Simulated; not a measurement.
**SiO+ (doublet): trial inputs and their diagnosis**

2 inputs are run for SiO+ (doublet) as typed; the log has to tell whether the result can be used and what must change.

The runs use an electronic-structure code, Gaussian basis; the settings change from run to run.

### 1 The system

The geometry is a PBE0/def2-TZVP stationary point (not a proven minimum) of the parent state, kept for this charge and spin.

2 atoms, charge 1, spin multiplicity 2.

Atoms are counted from 1 here; the program's logs count them from 0.

Bond lengths: Si1–O2 1.509 Å.

### 2 Try 1

The input, in.yaml:

```yaml
crystal:
  periodic: [false, false, false]
  atoms:
    - {symbol: Si, position_ang: [0.000000, 0.000000, 0.000000]}
    - {symbol: O, position_ang: [0.000000, 0.000000, 1.508831]}
basis:
  gaussian: {orbitals: def2-mTZVP}
total_charge: 1
magnetization: {spin_polarized: false, initial_magnetization: 1}
correlation: {method: sc_nevpt2, electrons: valence, active_space: {window: {electrons: 3, orbitals: 2}, states: [{multiplicity: 2, weights: [1, 1, 0.5, 1]}]}}
scf: {lower_state_search: full}
output: {forces: true}
```

Started as:

```console
dft run in.yaml --threads 1 --pin off --events-out ev --progress --plain --max-ram 2176MiB
```

The program printed:

```text
Functional definition: HF
  name "HF"
  cite "Fock, Z. Phys. 61, 126 (1930) doi:10.1007/BF01340294"
  parent pbe
  exchange = exact_x
  correlation = 0
665 factors; integrals over basis functions are off by at most 2.4e-7 eV
mean field evaluation 1: about -9873.9176 eV, gradient 8.5e1 eV
mean field evaluation 2: about -9873.9349 eV, gradient 8.5e1 eV
mean field evaluation 4: about -9888.0752 eV, gradient 2.0e1 eV
mean field evaluation 8: about -9889.2124 eV, gradient 1.4e0 eV
mean field evaluation 16: about -9889.6639 eV, gradient 5.0e-4 eV
mean field evaluation 32: about -9890.3221 eV, gradient 1.2e-5 eV
mean field evaluation 64: about -9889.6639 eV, gradient 5.6e-6 eV
mean field evaluation 96: about -9878.0590 eV, gradient 3.8e1 eV
mean field evaluation 128: about -9890.2139 eV, gradient 9.8e-1 eV
mean field evaluation 160: about -9882.0980 eV, gradient 1.4e1 eV
mean field evaluation 192: about -9873.3295 eV, gradient 2.7e1 eV
mean field evaluation 224: about -9889.6635 eV, gradient 2.8e-1 eV
mean field evaluation 256: about -9888.3639 eV, gradient 7.7e0 eV
mean field evaluation 288: about -9861.2491 eV, gradient 5.2e1 eV
mean field evaluation 320: about -9890.2958 eV, gradient 1.5e0 eV
mean field evaluation 352: about -9890.3192 eV, gradient 1.1e0 eV
mean field -9890.32214452 eV, -363.4626349100 hartree, gradient 9.7e-7 eV, S^2 0.750000; 18 other end points of the search recorded, 0 dependent functions left out
reference -9890.32214452 eV, -363.4626349100 hartree; 11, 10 occupied and 35, 36 virtual orbitals, 665 factors
Error: 4 states are sought, and the space of determinants holds 2 states of this symmetry and spin
```

Wall time 2 s (1 thread of Intel Xeon 6975P-C, shared host).

What is wrong: The run stopped with an error. It says: «4 states are sought, and the space of determinants holds 2 states of this symmetry and spin». Cure: ask for fewer states or enlarge the space.

### 3 Try 2

The input, in.yaml:

```yaml
crystal:
  periodic: [false, false, false]
  atoms:
    - {symbol: Si, position_ang: [0.000000, 0.000000, 0.000000]}
    - {symbol: O, position_ang: [0.000000, 0.000000, 1.508831]}
basis:
  gaussian: {orbitals: "6-31++G**", point_charges: [{charge: -1.00, position_ang: [2.658, 0.596, -0.556]}]}
total_charge: 1
magnetization: {spin_polarized: false, initial_magnetization: 1}
correlation: {active_space: {window: {electrons: 3, orbitals: 3}, states: [{multiplicity: 2, weights: [1, 1]}], root: 2}}
```

Same command.

The program printed:

```text
Error: the active space averages no state 2, counted from zero
```

It took 0.03 s on 1 thread of Intel Xeon 6975P-C, shared host.

Diagnosis: The run was refused. The root asked for lies beyond the states averaged. Cure: average more states or name a lower root.

### 4 How the runs ended

| try | level | ended | cause | time |
| --- | --- | --- | --- | --- |
| 1 | NEVPT2(3,2)/def2-mTZVP | stopped by an error | 4 states are sought, and the space of determinants holds 2 states of this symmetry and spin | 2 s |
| 2 | CASSCF(3,3)/6-31++G** | refused | the root asked for lies beyond the states averaged | 0.03 s |

1 stopped by an error, 1 refused.
